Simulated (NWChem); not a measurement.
# N2O (nitrous oxide): B3LYP/6-31G(d) (spherical functions)

Wanted: the response to a field of N2O (nitrous oxide). 

The calculation is run with NWChem 7.3.0.

3 further runs of the same task are left out: 3 set aside as unsound or not needed.

**What was measured.**

From NIST CCCBDB, for the gas: dipole moment 0.17 D; mean polarisability 20.23 bohr³.

The runs below are set against these values where they give the same quantity.

## Step 1: The structure to begin with

The species is N2O (3 atoms), meant as a singlet with charge 0. SMILES: `N#[N+][O-]`. The coordinates come from a PBE0-D4/def2-TZVP relaxation.

Bond lengths: N1–N2 1.118 Å, N2–O3 1.174 Å. Angles: N1–N2–O3 180.0°.

## Step 2: The response to a field at B3LYP/6-31G(d) (spherical functions)

File n2o.nw:

```
start n2o
title "N2O polarizability"
memory 2200 mb

geometry units atomic noautosym nocenter noautoz
   N  -0.96697286  1.89218277 -0.31728502
   N  -0.01587370  0.03118048 -0.00529123
   O   0.98284656 -1.92336325  0.32257625
end

basis spherical bse
   * library 6-31G*
end

dft
   xc b3lyp
   grid fine
   convergence energy 1e-06
   iterations 100
   mulliken
   noprint "final vectors analysis"
end

property
   response 1 0
end

task dft property
```

Run with:

```bash
$ nwchem n2o.nw > n2o.out
```

Standard output:

```text
Northwest Computational Chemistry Package (NWChem) 7.3.0
             --------------------------------------------------------

           Job information
           ---------------

    nwchem branch   = 7.3.0
    use scalapack   = T
    input           = n2o.nw
    prefix          = n2o.
    data base       = ./n2o.db
    status          = startup
    nproc           =        1

           Memory information
           ------------------

    heap     =     72089596 doubles =      550.0 Mbytes
    stack    =     72089601 doubles =      550.0 Mbytes
    global   =    144179200 doubles =     1100.0 Mbytes (distinct from heap & stack)
    total    =    288358397 doubles =     2200.0 Mbytes
    verify   = yes
    hardfail = no

           Directory information
           ---------------------

  0 permanent = .
  0 scratch   = .

                                NWChem Input Module
                                -------------------

                                N2O polarizability
                                ------------------

                             Geometry "geometry" -> ""
                             -------------------------

 Output coordinates in a.u. (scale by  1.000000000 to convert to a.u.)

  No.       Tag          Charge          X              Y              Z
 ---- ---------------- ---------- -------------- -------------- --------------
    1 N                    7.0000    -0.96697286     1.89218277    -0.31728502
    2 N                    7.0000    -0.01587370     0.03118048    -0.00529123
    3 O                    8.0000     0.98284656    -1.92336325     0.32257625

      Atomic Mass
      -----------

      N                 14.003070
      O                 15.994910

 Effective nuclear repulsion energy (a.u.)      61.3478616975

            Nuclear Dipole moment (a.u.)
            ----------------------------
        X                 Y               Z
 ---------------- ---------------- ----------------
     0.9828465600    -1.9233632500     0.3225762500

            XYZ format geometry
            -------------------
     3
 geometry
 N                    -0.51170004     1.00130007    -0.16790001
 N                    -0.00840000     0.01650000    -0.00280000
 O                     0.52010004    -1.01780007     0.17070001

 ==============================================================================
                                internuclear distances
 ------------------------------------------------------------------------------
       center one      |      center two      | atomic units |       a.u.
 ------------------------------------------------------------------------------
    2 N                |   1 N                |     2.11312  |     2.11312
    3 O                |   2 N                |     2.21927  |     2.21927
 ------------------------------------------------------------------------------
                         number of included internuclear distances:          2
 ==============================================================================

 ==============================================================================
                                 internuclear angles
 ------------------------------------------------------------------------------
        center 1       |       center 2       |       center 3       |  degrees
 ------------------------------------------------------------------------------
    1 N                |   2 N                |   3 O                |   179.99
 ------------------------------------------------------------------------------
                            number of included internuclear angles:          1
 ==============================================================================

 Summary of "ao basis" -> "" (spherical)
 ------------------------------------------------------------------------------
       Tag                 Description            Shells   Functions and Types
 ---------------- ------------------------------  ------  ---------------------
 *                           6-31G*                   on all atoms

                              NWChem Property Module
                              ----------------------

                                N2O polarizability

                                 NWChem DFT Module
                                 -----------------

                                N2O polarizability

                      Basis "ao basis" -> "ao basis" (spherical)
                      -----
  [basis functions not shown]

 Summary of "ao basis" -> "ao basis" (spherical)
 ------------------------------------------------------------------------------
       Tag                 Description            Shells   Functions and Types
 ---------------- ------------------------------  ------  ---------------------
 N                           6-31G*                  6       14   3s2p1d
 O                           6-31G*                  6       14   3s2p1d

 Summary of "ao basis" -> "ao basis" (spherical)
 ------------------------------------------------------------------------------
       Tag                 Description            Shells   Functions and Types
 ---------------- ------------------------------  ------  ---------------------
 N                           6-31G*                  6       14   3s2p1d
 O                           6-31G*                  6       14   3s2p1d

  Caching 1-el integrals

            General Information
            -------------------
          SCF calculation type: DFT
          Wavefunction type:  closed shell.
          No. of atoms     :     3
          No. of electrons :    22
           Alpha electrons :    11
            Beta electrons :    11
          Charge           :     0
          Spin multiplicity:     1
          Use of symmetry is: off; symmetry adaption is: off
          Maximum number of iterations: 100
          AO basis - number of functions:    42
                     number of shells:    18
          Convergence on energy requested:  1.00D-06
          Convergence on density requested:  1.00D-05
          Convergence on gradient requested:  5.00D-04

              XC Information
              --------------
                         B3LYP Method XC Potential
                     Hartree-Fock (Exact) Exchange  0.200
                        Slater Exchange Functional  0.800 local
                    Becke 1988 Exchange Functional  0.720 non-local
              Lee-Yang-Parr Correlation Functional  0.810
                  VWN I RPA Correlation Functional  0.190 local

             Grid Information
             ----------------
          Grid used for XC integration:  fine
          Radial quadrature: Mura-Knowles
          Angular quadrature: Lebedev.
          Tag              B.-S. Rad. Rad. Pts. Rad. Cut. Ang. Pts.
          ---              ---------- --------- --------- ---------
          N                   0.65       70           7.0       590
          O                   0.60       70           7.0       590
          Grid pruning is: on
          Number of quadrature shells:   210
          Spatial weights used:  Erf1

          Convergence Information
          -----------------------
          Convergence aids based upon iterative change in
          total energy or number of iterations.
          Levelshifting, if invoked, occurs when the
          HOMO/LUMO gap drops below (HL_TOL):  1.00D-02
          DIIS, if invoked, will attempt to extrapolate
          using up to (NFOCK): 10 stored Fock matrices.

                    Damping( 0%)  Levelshifting(0.5)       DIIS
                  --------------- ------------------- ---------------
          dE  on:    start            ASAP                start
          dE off:    2 iters        100 iters           100 iters

      Screening Tolerance Information
      -------------------------------
          Density screening/tol_rho:  1.00D-10
          AO Gaussian exp screening on grid/accAOfunc:  14
          CD Gaussian exp screening on grid/accCDfunc:  20
          XC Gaussian exp screening on grid/accXCfunc:  20
          Schwarz screening/accCoul:  1.00D-08

      Superposition of Atomic Density Guess
      -------------------------------------

 Sum of atomic energies:        -183.34182862

      Non-variational initial energy
      ------------------------------

 Total energy =    -184.525411
 1-e energy   =    -372.030675
 2-e energy   =     126.157402
 HOMO         =      -0.365891
 LUMO         =       0.085639

   Time after variat. SCF:      0.1

     ---------------------------------------------
      Total Density - Mulliken Population Analysis
     ---------------------------------------------

    Atom       Charge   Shell Charges
 -----------   ------   -------------------------------------------------------
    1 N    7     7.35   2.00  0.89  2.25  0.90  1.27  0.05
    2 N    7     5.95   2.00  0.78  1.96  0.43  0.68  0.11
    3 O    8     8.70   2.00  0.94  2.91  1.03  1.79  0.03
   Time prior to 1st pass:      0.1

 Grid_pts file          = ./n2o.gridpts.0
 Record size in doubles =  12289        No. of grid_pts per rec  =   3070
 Max. records in memory =     46        Max. recs in file   = *********

           Memory utilization after 1st SCF pass:
           Heap Space remaining (MW):       37.97            37967780
          Stack Space remaining (MW):       72.09            72089244

   convergence    iter        energy       DeltaE   RMS-Dens  Diis-err    time
 ---------------- ----- ----------------- --------- --------- ---------  ------
 d= 0,ls=0.0,diis     1   -184.5423758942 -2.46D+02  2.67D-02  1.13D+00     0.3
 d= 0,ls=0.0,diis     2   -184.3846687781  1.58D-01  1.71D-02  2.99D+00     0.4
 d= 0,ls=0.0,diis     3   -184.6514466464 -2.67D-01  3.34D-03  3.65D-02     0.6
 d= 0,ls=0.0,diis     4   -184.6531452331 -1.70D-03  2.63D-03  1.71D-02     0.7
 d= 0,ls=0.0,diis     5   -184.6537994346 -6.54D-04  1.23D-03  1.21D-02     0.9
  Resetting Diis
 d= 0,ls=0.0,diis     6   -184.6550160422 -1.22D-03  2.45D-05  1.98D-06     1.1
 d= 0,ls=0.0,diis     7   -184.6550162238 -1.82D-07  7.17D-06  7.43D-08     1.2

         Total DFT energy =     -184.655016223818
      One electron energy =     -372.045223429554
           Coulomb energy =      148.348167543518
    Exchange-Corr. energy =      -22.305822035245
 Nuclear repulsion energy =       61.347861697463

 Numeric. integr. density =       22.000000043491

     Total iterative time =      1.1s

     ---------------------------------------------
      Total Density - Mulliken Population Analysis
     ---------------------------------------------

    Atom       Charge   Shell Charges
 -----------   ------   -------------------------------------------------------
    1 N    7     7.11   2.00  0.86  2.26  0.91  1.01  0.06
    2 N    7     6.46   2.00  0.83  2.47  0.38  0.65  0.13
    3 O    8     8.43   2.00  0.94  2.84  1.03  1.59  0.05

     -------------------------------------------
      Total Density - Lowdin Population Analysis
     -------------------------------------------

    Atom       Charge   Shell Charges
 -----------   ------   -------------------------------------------------------
    1 N    7     7.07   1.99  0.77  2.13  0.70  1.38  0.11
    2 N    7     6.78   1.99  0.62  2.19  0.39  1.27  0.32
    3 O    8     8.15   1.99  0.87  2.70  0.71  1.78  0.09

 center of mass
 --------------
 x =   0.04449151 y =  -0.08706683 z =   0.01460239

 moments of inertia (a.u.)
 ------------------
         112.051471480219          55.694064234175          -9.339888954313
          55.694064234175          31.525744306473          18.277011526387
          -9.339888954313          18.277011526387         137.447109588827

     Multipole analysis of the density
     ---------------------------------

     L   x y z        total         alpha         beta         nuclear
     -   - - -        -----         -----         ----         -------
     0   0 0 0     -0.000000    -11.000000    -11.000000     22.000000

     1   1 0 0      0.007103     -0.487872     -0.487872      0.982847
     1   0 1 0     -0.013844      0.954760      0.954760     -1.923363
     1   0 0 1      0.002292     -0.160142     -0.160142      0.322576

     2   2 0 0    -11.685341    -12.980130    -12.980130     14.274918
     2   1 1 0      1.190548     14.562403     14.562403    -27.934258
     2   1 0 1     -0.199652     -2.442113     -2.442113      4.684574
     2   0 2 0    -13.406692    -34.035298    -34.035298     54.663905
     2   0 1 1      0.390693      4.778913      4.778913     -9.167134
     2   0 0 2    -11.142465     -6.339897     -6.339897      1.537328

 *** CALLING NEW AORESP DRIVER FOR CLOSED AND OPEN SHELLS ***
 Entering AOResponse driver routine

          ****************
          *** RESPONSE ***
          ****************

          -----------------------------------------------
          Solving response equations for perturbing field
          -----------------------------------------------

 number of frequencies:     1
 frequency in a.u.:  0.0000000E+00
 Perturbing field: electric
 Using El. Dipole Length Gauge

 Setting up CPKS with frequency omega =      0.00000000 a.u.

 STATIC response

                                NWChem CPHF Module
                                ------------------

  scftype          =     RHF
  nclosed          =       11
  nopen            =        0
  variables        =      341
  # of vectors     =        3
  tolerance        = 0.10D-03
  level shift      = 0.00D+00
  max iterations   =       50
  max subspace     =       30

 SCF residual:    5.6978009020916358E-004

Iterative solution of linear equations
  No. of variables      341
  No. of equations        3
  Maximum subspace       30
        Iterations       50
       Convergence  1.0D-04
        Start time      1.4

   iter   nsub   residual    time
   ----  ------  --------  ---------
     1      3    1.41D+01       1.8
     2      6    2.45D+00       2.2
     3      9    2.36D-01       2.6
     4     12    1.04D-01       3.0
     5     15    9.58D-03       3.5
     6     18    1.61D-03       3.9
     7     21    9.57D-05       4.3

 Electric Dipole Response Matrix (nonzero elements):

              1        2        3
    1   11.3183  -7.8659   1.3191
    2   -7.8659  22.6910  -2.5812
    3    1.3190  -2.5812   7.7315

 ------------------------------------------
 average:        13.91362 + I       0.00000

 DFT Linear Response polarizability / au
 Frequency  =       0.0000000 / au
 Wavelength = -999999.0000000 / nm
              X              Y              Z
 -----------------------------------------------
 X      11.3183388     -7.8659259      1.3190503
 Y      -7.8659237     22.6910477     -2.5811781
 Z       1.3190488     -2.5811759      7.7314853
 -----------------------------------------------
 Eigenvalues =       7.2986427     27.1435859      7.2986432
 Isotropic   =      13.9136240
 Anisotropic =      19.8449429
 -----------------------------------------------

 Magnetic Dipole Response Matrix (nonzero elements):
 Optical rotation tensor Beta

 *** static G'=0. Use GPRIME input with finite omega
 *** or better ORBETA without GPRIME for small or zero freq.

 zero matrix

 ------------------------------------------
 average:         0.00000 + I       0.00000

 Exiting AOResponse driver routine

 Task  times  cpu:        4.3s     wall:        4.3s
 Total times  cpu:        4.3s     wall:        4.3s
```

It took 4.8 s on 1 thread of Intel Xeon Platinum 8488C (Sapphire Rapids), shared host; peak memory 0.11 GiB.

## Step 3: Summary of results

At B3LYP/6-31G* (spherical functions):

| quantity | value |
| --- | --- |
| total energy | -184.65502 Eh |
| dipole moment | 0.04 D |
| mean static polarisability | 13.9 bohr³ |

**Reading.** Experiment gives 0.17 D for the dipole moment (NIST CCCBDB), so the computed value is 0.13 D (76 %) too low. Experiment gives 20.2 bohr³ for the mean polarisability (NIST CCCBDB), so the computed value is 6.3 bohr³ (31 %) too low.
